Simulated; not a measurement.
Rh (fcc (Cu type)): measured values beside static-lattice DFT from the program (plane waves, PAW), each functional on its own relaxed cell.

Basis and source of the measured values:
- a, V: static lattice; 0 K; static lattice: zero-point anharmonic expansion removed; as given in Daniel Mejia-Rodriguez, S. B. Trickey, Physical review. B. (2018), arXiv:1807.09216
- B₀: static lattice; 0 K; corrected for temperature and zero-point phonon effects; as given in H. Levämäki, M. P. J. Punkkinen, K. Kokko et al., Physical Review B (2014), arXiv:1402.3671
- C11, C12, C44: temperature not stated; as given in Michael J. Mehl, Dimitrios A. Papaconstantopoulos, Physical review. B, Condensed matter (1996), arXiv:mtrl-th/9602003

```csv
quantity,measured,LDA,PBE,PBEsol,r²SCAN
a (Å),3.794,3.754,3.830,3.780,3.800
V (Å³/atom),13.65,13.23,14.05,13.50,13.72
B₀ (GPa),271,317,257,295,282
C11 (GPa),413,499,–,468,445
C12 (GPa),194,226,–,209,200
C44 (GPa),184,221,–,210,196
```

Errors where the measurement is reduced to the static lattice: a: LDA -1.1 %, PBE 1.0 %, PBEsol -0.4 %, r²SCAN 0.2 %; V: LDA -3.1 %, PBE 2.9 %, PBEsol -1.1 %, r²SCAN 0.5 %; B₀: LDA 17.1 %, PBE -5.2 %, PBEsol 9.0 %, r²SCAN 4.1 %.

Where the basis is not the static lattice, differences also hold thermal and zero-point effects, which the calculations leave out.

All cells were relaxed under the symmetry of their starts (and spin orders); stability against distortions was not tested throughout. Rows with no word on spin ran without spin polarisation. Spin–orbit coupling is left out wherever it is not named.

Potentials: the earlier of the program's two PAW sets. The files were generated under PBE; for other functionals the program regenerates the frozen cores, and for LDA and PBEsol the local potential too.

The program is a plane-wave DFT code.
